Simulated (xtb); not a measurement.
xtb input (GFN1-xTB):

```bash
xtb mol.xyz --gfn 1 --sp --chrg 0 --uhf 1
```
mol.xyz:
```
5

C      0.05100638    -0.58378700    -0.01181402
C      0.04460873     0.71726049     0.01788006
H     -0.87346485    -1.16381706    -0.05413951
H      0.97198321    -1.16021184     0.00382948
H     -0.67220906     1.52318793     0.01391380
```

Output:

```
-----------------------------------------------------------
     |                   =====================                   |
     |                           x T B                           |
     |                   =====================                   |
     |                         S. Grimme                         |
     |          Mulliken Center for Theoretical Chemistry        |
     |                    University of Bonn                     |
      -----------------------------------------------------------

   xtb is free software: you can redistribute it and/or modify it under
   the terms of the GNU Lesser General Public License as published by
   the Free Software Foundation, either version 3 of the License, or
   (at your option) any later version.

   xtb is distributed in the hope that it will be useful,
   but WITHOUT ANY WARRANTY; without even the implied warranty of
   MERCHANTABILITY or FITNESS FOR A PARTICULAR PURPOSE.  See the
   GNU Lesser General Public License for more details.

   Cite this work as:
   * C. Bannwarth, E. Caldeweyher, S. Ehlert, A. Hansen, P. Pracht,
     J. Seibert, S. Spicher, S. Grimme, WIREs Comput. Mol. Sci., 2020, 11,
     e01493. DOI: 10.1002/wcms.1493

   for GFN2-xTB:
   * C. Bannwarth, S. Ehlert and S. Grimme., J. Chem. Theory Comput., 2019,
     15, 1652-1671. DOI: 10.1021/acs.jctc.8b01176
   for GFN1-xTB:
   * S. Grimme, C. Bannwarth, P. Shushkov, J. Chem. Theory Comput., 2017,
     13, 1989-2009. DOI: 10.1021/acs.jctc.7b00118
   for GFN0-xTB:
   * P. Pracht, E. Caldeweyher, S. Ehlert, S. Grimme, ChemRxiv, 2019, preprint.
     DOI: 10.26434/chemrxiv.8326202.v1
   for GFN-FF:
   * S. Spicher and S. Grimme, Angew. Chem. Int. Ed., 2020, 59, 15665-15673.
     DOI: 10.1002/anie.202004239

   for ALPB and GBSA implicit solvation:
   * S. Ehlert, M. Stahn, S. Spicher, S. Grimme, J. Chem. Theory Comput.,
     2021, 17, 4250-4261. DOI: 10.1021/acs.jctc.1c00471

   for ddCOSMO and CPCM-X implicit solvation:
   * M. Stahn, S. Ehlert, S. Grimme, J. Phys. Chem. A,
     2023, XX, XXXX-XXXX. DOI: 10.1021/acs.jpca.3c04382

   for DFT-D4:
   * E. Caldeweyher, C. Bannwarth and S. Grimme, J. Chem. Phys., 2017,
     147, 034112. DOI: 10.1063/1.4993215
   * E. Caldeweyher, S. Ehlert, A. Hansen, H. Neugebauer, S. Spicher,
     C. Bannwarth and S. Grimme, J. Chem. Phys., 2019, 150, 154122.
     DOI: 10.1063/1.5090222
   * E. Caldeweyher, J.-M. Mewes, S. Ehlert and S. Grimme, Phys. Chem. Chem. Phys.
     2020, 22, 8499-8512. DOI: 10.1039/D0CP00502A

   for sTDA-xTB:
   * S. Grimme and C. Bannwarth, J. Chem. Phys., 2016, 145, 054103.
     DOI: 10.1063/1.4959605

   in the mass-spec context:
   * V. Asgeirsson, C. Bauer and S. Grimme, Chem. Sci., 2017, 8, 4879.
     DOI: 10.1039/c7sc00601b
   * J. Koopman and S. Grimme, ACS Omega 2019, 4, 12, 15120-15133.
     DOI: 10.1021/acsomega.9b02011

   for metadynamics refer to:
   * S. Grimme, J. Chem. Theory Comput., 2019, 155, 2847-2862
     DOI: 10.1021/acs.jctc.9b00143

   for SPH calculations refer to:
   * S. Spicher and S. Grimme, J. Chem. Theory Comput., 2021, 17, 1701-1714
     DOI: 10.1021/acs.jctc.0c01306

   for ONIOM refer to:
   * C. Plett, A. Katbashev, S. Ehlert, S. Grimme, M. Bursch,
     Phys. Chem. Chem. Phys., 2023, 25, 17860-17868. DOI: 10.1039/D3CP02178E

   for DIPRO refer to:
   * J. Kohn, N. Gildemeister, S. Grimme, D. Fazzi, A. Hansen,
     J. Chem. Phys., 2023, just accepted.

   for PTB refer to:
   * S. Grimme, M. Mueller, A. Hansen, J. Chem. Phys., 2023, 158, 124111.
     DOI: 10.1063/5.0137838

   with help from (in alphabetical order)
   P. Atkinson, C. Bannwarth, F. Bohle, G. Brandenburg, E. Caldeweyher
   M. Checinski, S. Dohm, S. Ehlert, S. Ehrlich, I. Gerasimov, C. Hölzer
   A. Katbashev, J. Kohn, J. Koopman, C. Lavigne, S. Lehtola, F. März, M. Müller,
   F. Musil, H. Neugebauer, J. Pisarek, C. Plett, P. Pracht, F. Pultar,
   J. Seibert, P. Shushkov, S. Spicher, M. Stahn, M. Steiner, T. Strunk,
   J. Stückrath, T. Rose, and J. Unsleber

   ID    Z sym.   atoms
    1    6 C      1, 2
    2    1 H      3-5

           -------------------------------------------------
          |                Calculation Setup                |
           -------------------------------------------------

           -------------------------------------------------
          |                 G F N 1 - x T B                 |
           -------------------------------------------------

        Reference                      10.1021/acs.jctc.7b00118
      * Hamiltonian:
        H0-scaling (s, p, d)           1.850000    2.250000    2.000000
        zeta-weighting                 0.000000
      * Dispersion:
        s8                             2.400000
        a1                             0.630000
        a2                             5.000000
        s9                             0.000000
      * Repulsion:
        kExp                           1.500000
        rExp                           1.000000
      * Coulomb:
        alpha                          2.000000
        third order                    atomic
        anisotropic                    false
      * Halogen bond correction:
        rad-scale                      1.300000
        damping                        0.440000

          ...................................................
          :                      SETUP                      :
          :.................................................:
          :  # basis functions                  14          :
          :  # atomic orbitals                  14          :
          :  # shells                           10          :
          :  # electrons                        11          :
          :  # halogen bonds                     0          :
          :  max. iterations                   250          :
          :  Hamiltonian                  GFN1-xTB          :
          :  restarted?                      false          :
          :  GBSA solvation                  false          :
          :  PC potential                    false          :
          :  electronic temp.          300.0000000     K    :
          :  accuracy                    1.0000000          :
          :  -> integral cutoff          0.2500000E+02      :
          :  -> integral neglect         0.1000000E-07      :
          :  -> SCF convergence          0.1000000E-05 Eh   :
          :  -> wf. convergence          0.2000000E-04 e    :
          :  Broyden damping             0.4000000          :
          :  net charge                          0          :
          :  unpaired electrons                  1          :
          ...................................................

 iter      E             dE          RMSdq      gap      omega  full diag
   1     -5.8027210 -0.580272E+01  0.840E+00    3.44       0.0  T
   2     -5.8081215 -0.540052E-02  0.502E+00    3.41       1.0  T
   3     -5.8084447 -0.323155E-03  0.490E-01    3.31       1.0  T
   4     -5.8087718 -0.327083E-03  0.110E-01    3.37       1.0  T
   5     -5.8088074 -0.356400E-04  0.663E-03    3.36       6.7  T
   6     -5.8088075 -0.806659E-07  0.157E-03    3.36      28.4  T
   7     -5.8088075 -0.473546E-08  0.535E-05    3.36     835.5  T
   8     -5.8088075 -0.409006E-11  0.262E-05    3.36    1709.2  T

   *** convergence criteria satisfied after 8 iterations ***

         #    Occupation            Energy/Eh            Energy/eV
      -------------------------------------------------------------
         1        2.0000           -0.6366188             -17.3233
         2        2.0000           -0.5842472             -15.8982
         3        2.0000           -0.5442081             -14.8087
         4        2.0000           -0.5152516             -14.0207
         5        2.0000           -0.4497167             -12.2374
         6        1.0000           -0.3576564              -9.7323 (HOMO)
         7                         -0.2341406              -6.3713 (LUMO)
         8                         -0.1149315              -3.1274
         9                         -0.0901516              -2.4532
        10                         -0.0657095              -1.7880
        11                          0.2176627               5.9229
       ...                                ...                  ...
        14                          0.7029416              19.1280
      -------------------------------------------------------------
                  HL-Gap            0.1235158 Eh            3.3610 eV
             Fermi-level           -0.3497925 Eh           -9.5183 eV

 SCC (total)                   0 d,  0 h,  0 min,  0.005 sec
 SCC setup                      ...        0 min,  0.000 sec (  2.298%)
 Dispersion                     ...        0 min,  0.000 sec (  0.925%)
 classical contributions        ...        0 min,  0.000 sec (  0.398%)
 integral evaluation            ...        0 min,  0.001 sec ( 19.580%)
 iterations                     ...        0 min,  0.002 sec ( 35.732%)
 molecular gradient             ...        0 min,  0.002 sec ( 37.002%)
 printout                       ...        0 min,  0.000 sec (  3.651%)

         :::::::::::::::::::::::::::::::::::::::::::::::::::::
         ::                     SUMMARY                     ::
         :::::::::::::::::::::::::::::::::::::::::::::::::::::
         :: total energy              -5.701268580349 Eh    ::
         :: gradient norm              0.016669118821 Eh/a0 ::
         :: HOMO-LUMO gap              3.361036407049 eV    ::
         ::.................................................::
         :: SCC energy                -5.808807483291 Eh    ::
         :: -> electrostatic           0.000560575104 Eh    ::
         :: repulsion energy           0.108242308035 Eh    ::
         :: dispersion energy         -0.000703405094 Eh    ::
         :: halogen bond corr.         0.000000000000 Eh    ::
         :: add. restraining           0.000000000000 Eh    ::
         :: total charge              -0.000000000000 e     ::
         :::::::::::::::::::::::::::::::::::::::::::::::::::::

           -------------------------------------------------
          |                Property Printout                |
           -------------------------------------------------

    * Orbital Energies and Occupations

         #    Occupation            Energy/Eh            Energy/eV
      -------------------------------------------------------------
         1        2.0000           -0.6366188             -17.3233
         2        2.0000           -0.5842472             -15.8982
         3        2.0000           -0.5442081             -14.8087
         4        2.0000           -0.5152516             -14.0207
         5        2.0000           -0.4497167             -12.2374
         6        1.0000           -0.3576564              -9.7323 (HOMO)
         7                         -0.2341406              -6.3713 (LUMO)
         8                         -0.1149315              -3.1274
         9                         -0.0901516              -2.4532
        10                         -0.0657095              -1.7880
        11                          0.2176627               5.9229
        12                          0.3085003               8.3947
        13                          0.4230856              11.5127
        14                          0.7029416              19.1280
      -------------------------------------------------------------
                  HL-Gap            0.1235158 Eh            3.3610 eV
             Fermi-level           -0.3497925 Eh           -9.5183 eV

  Mulliken/CM5 charges         n(s)   n(p)   n(d)
     1C    -0.05991 -0.15847   1.042  3.017  0.000
     2C    -0.08049 -0.13760   1.168  2.913  0.000
     3H     0.05511  0.10661   0.945  0.000  0.000
     4H     0.04228  0.09444   0.958  0.000  0.000
Note: The following floating-point exceptions are signalling: IEEE_DENORMAL
normal termination of xtb
     5H     0.04301  0.09501   0.957  0.000  0.000

Wiberg/Mayer (AO) data.
largest (>0.10) Wiberg bond orders for each atom

 ---------------------------------------------------------------------------
     #   Z sym  total        # sym  WBO       # sym  WBO       # sym  WBO
 ---------------------------------------------------------------------------
     1   6 C    3.995 --     2 C    2.132     4 H    0.949     3 H    0.912
     2   6 C    3.242 --     1 C    2.132     5 H    0.993
     3   1 H    0.997 --     1 C    0.912
     4   1 H    1.014 --     1 C    0.949
     5   1 H    1.008 --     2 C    0.993
 ---------------------------------------------------------------------------

Topologies differ in total number of bonds
Writing topology from bond orders to xtbtopo.mol

 dipole moment from electron density (au)
     X       Y       Z
  -0.2376  -0.2227  -0.0126  total (Debye):    0.828

           -------------------------------------------------
          | TOTAL ENERGY               -5.701268580349 Eh   |
          | GRADIENT NORM               0.016669118821 Eh/α |
          | HOMO-LUMO GAP               3.361036407049 eV   |
           -------------------------------------------------

------------------------------------------------------------------------
------------------------------------------------------------------------
 total:
 SCF:
```
